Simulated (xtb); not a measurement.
xtb input (GFN1-xTB):

```bash
xtb mol.xyz --gfn 1 --sp --chrg 0 --uhf 1
```
mol.xyz:
```
9

C     -0.00304570    -0.15641480     2.06744886
C     -0.00102067    -0.05592749     0.70608771
C      0.00080695     0.03228757    -0.51321328
C      0.00285697     0.15186452    -1.95874397
H     -0.93121596    -0.20490266     2.62122401
H      0.92347531    -0.19046764     2.62504838
H     -0.00468476     1.20230164    -2.26611604
H      0.89181721    -0.31201186    -2.39299250
H     -0.87697708    -0.32577834    -2.39663976
```

Output:

```
-----------------------------------------------------------
     |                   =====================                   |
     |                           x T B                           |
     |                   =====================                   |
     |                         S. Grimme                         |
     |          Mulliken Center for Theoretical Chemistry        |
     |                    University of Bonn                     |
      -----------------------------------------------------------

   xtb is free software: you can redistribute it and/or modify it under
   the terms of the GNU Lesser General Public License as published by
   the Free Software Foundation, either version 3 of the License, or
   (at your option) any later version.

   xtb is distributed in the hope that it will be useful,
   but WITHOUT ANY WARRANTY; without even the implied warranty of
   MERCHANTABILITY or FITNESS FOR A PARTICULAR PURPOSE.  See the
   GNU Lesser General Public License for more details.

   Cite this work as:
   * C. Bannwarth, E. Caldeweyher, S. Ehlert, A. Hansen, P. Pracht,
     J. Seibert, S. Spicher, S. Grimme, WIREs Comput. Mol. Sci., 2020, 11,
     e01493. DOI: 10.1002/wcms.1493

   for GFN2-xTB:
   * C. Bannwarth, S. Ehlert and S. Grimme., J. Chem. Theory Comput., 2019,
     15, 1652-1671. DOI: 10.1021/acs.jctc.8b01176
   for GFN1-xTB:
   * S. Grimme, C. Bannwarth, P. Shushkov, J. Chem. Theory Comput., 2017,
     13, 1989-2009. DOI: 10.1021/acs.jctc.7b00118
   for GFN0-xTB:
   * P. Pracht, E. Caldeweyher, S. Ehlert, S. Grimme, ChemRxiv, 2019, preprint.
     DOI: 10.26434/chemrxiv.8326202.v1
   for GFN-FF:
   * S. Spicher and S. Grimme, Angew. Chem. Int. Ed., 2020, 59, 15665-15673.
     DOI: 10.1002/anie.202004239

   for ALPB and GBSA implicit solvation:
   * S. Ehlert, M. Stahn, S. Spicher, S. Grimme, J. Chem. Theory Comput.,
     2021, 17, 4250-4261. DOI: 10.1021/acs.jctc.1c00471

   for ddCOSMO and CPCM-X implicit solvation:
   * M. Stahn, S. Ehlert, S. Grimme, J. Phys. Chem. A,
     2023, XX, XXXX-XXXX. DOI: 10.1021/acs.jpca.3c04382

   for DFT-D4:
   * E. Caldeweyher, C. Bannwarth and S. Grimme, J. Chem. Phys., 2017,
     147, 034112. DOI: 10.1063/1.4993215
   * E. Caldeweyher, S. Ehlert, A. Hansen, H. Neugebauer, S. Spicher,
     C. Bannwarth and S. Grimme, J. Chem. Phys., 2019, 150, 154122.
     DOI: 10.1063/1.5090222
   * E. Caldeweyher, J.-M. Mewes, S. Ehlert and S. Grimme, Phys. Chem. Chem. Phys.
     2020, 22, 8499-8512. DOI: 10.1039/D0CP00502A

   for sTDA-xTB:
   * S. Grimme and C. Bannwarth, J. Chem. Phys., 2016, 145, 054103.
     DOI: 10.1063/1.4959605

   in the mass-spec context:
   * V. Asgeirsson, C. Bauer and S. Grimme, Chem. Sci., 2017, 8, 4879.
[...]
                  HL-Gap            0.1591538 Eh            4.3308 eV
             Fermi-level           -0.3290421 Eh           -8.9537 eV

 SCC (total)                   0 d,  0 h,  0 min,  0.004 sec
 SCC setup                      ...        0 min,  0.000 sec (  1.585%)
 Dispersion                     ...        0 min,  0.000 sec (  0.901%)
 classical contributions        ...        0 min,  0.000 sec (  0.443%)
 integral evaluation            ...        0 min,  0.001 sec ( 23.856%)
 iterations                     ...        0 min,  0.001 sec ( 26.193%)
 molecular gradient             ...        0 min,  0.002 sec ( 44.646%)
 printout                       ...        0 min,  0.000 sec (  2.234%)

         :::::::::::::::::::::::::::::::::::::::::::::::::::::
         ::                     SUMMARY                     ::
         :::::::::::::::::::::::::::::::::::::::::::::::::::::
         :: total energy             -11.024077604489 Eh    ::
         :: gradient norm              0.010420443200 Eh/a0 ::
         :: HOMO-LUMO gap              4.330794265751 eV    ::
         ::.................................................::
         :: SCC energy               -11.258720778137 Eh    ::
         :: -> electrostatic           0.001098411789 Eh    ::
         :: repulsion energy           0.236773218363 Eh    ::
         :: dispersion energy         -0.002130044715 Eh    ::
         :: halogen bond corr.         0.000000000000 Eh    ::
         :: add. restraining           0.000000000000 Eh    ::
         :: total charge               0.000000000000 e     ::
         :::::::::::::::::::::::::::::::::::::::::::::::::::::

           -------------------------------------------------
          |                Property Printout                |
           -------------------------------------------------

    * Orbital Energies and Occupations

         #    Occupation            Energy/Eh            Energy/eV
      -------------------------------------------------------------
         1        2.0000           -0.6485972             -17.6492
         2        2.0000           -0.6313603             -17.1802
         3        2.0000           -0.6153790             -16.7453
         4        2.0000           -0.5532119             -15.0537
         5        2.0000           -0.5422639             -14.7558
         6        2.0000           -0.5390734             -14.6689
         7        2.0000           -0.5292426             -14.4014
         8        2.0000           -0.5163306             -14.0501
         9        2.0000           -0.4662282             -12.6867
        10        2.0000           -0.4282209             -11.6525
        11        1.0000           -0.3490337              -9.4977 (HOMO)
        12                         -0.1898800              -5.1669 (LUMO)
        13                         -0.1448126              -3.9406
        14                         -0.1439105              -3.9160
        15                         -0.1081607              -2.9432
        16                         -0.0705739              -1.9204
        17                         -0.0705346              -1.9193
Note: The following floating-point exceptions are signalling: IEEE_DENORMAL
normal termination of xtb
        18                         -0.0595036              -1.6192
        19                          0.0905776               2.4647
        20                          0.2617118               7.1215
        21                          0.2661294               7.2418
        22                          0.3082320               8.3874
       ...                                ...                  ...
        26                          1.3218495              35.9694
      -------------------------------------------------------------
                  HL-Gap            0.1591538 Eh            4.3308 eV
             Fermi-level           -0.3290421 Eh           -8.9537 eV

  Mulliken/CM5 charges         n(s)   n(p)   n(d)
     1C    -0.08302 -0.18053   1.040  3.043  0.000
     2C    -0.02902 -0.03695   1.088  2.941  0.000
     3C    -0.05081 -0.06278   1.104  2.947  0.000
     4C    -0.05277 -0.19495   0.994  3.058  0.000
     5H     0.04061  0.09318   0.959  0.000  0.000
     6H     0.04061  0.09318   0.959  0.000  0.000
     7H     0.04718  0.09853   0.953  0.000  0.000
     8H     0.04362  0.09517   0.956  0.000  0.000
     9H     0.04362  0.09517   0.956  0.000  0.000

Wiberg/Mayer (AO) data.
largest (>0.10) Wiberg bond orders for each atom

 ---------------------------------------------------------------------------
     #   Z sym  total        # sym  WBO       # sym  WBO       # sym  WBO
 ---------------------------------------------------------------------------
     1   6 C    3.623 --     2 C    1.429     6 H    0.967     5 H    0.967
                             3 C    0.221
     2   6 C    3.987 --     3 C    2.473     1 C    1.429
     3   6 C    3.859 --     2 C    2.473     4 C    1.079     1 C    0.221
     4   6 C    3.998 --     3 C    1.079     9 H    0.965     8 H    0.965
                             7 H    0.956
     5   1 H    1.005 --     1 C    0.967
     6   1 H    1.005 --     1 C    0.967
     7   1 H    1.006 --     4 C    0.956
     8   1 H    1.006 --     4 C    0.965
     9   1 H    1.006 --     4 C    0.965
 ---------------------------------------------------------------------------

Topologies differ in total number of bonds
Writing topology from bond orders to xtbtopo.mol

 dipole moment from electron density (au)
     X       Y       Z
   0.0004   0.0409  -0.3620  total (Debye):    0.926

           -------------------------------------------------
          | TOTAL ENERGY              -11.024077604489 Eh   |
          | GRADIENT NORM               0.010420443200 Eh/α |
          | HOMO-LUMO GAP               4.330794265751 eV   |
           -------------------------------------------------

------------------------------------------------------------------------
------------------------------------------------------------------------
 total:
 SCF:
```
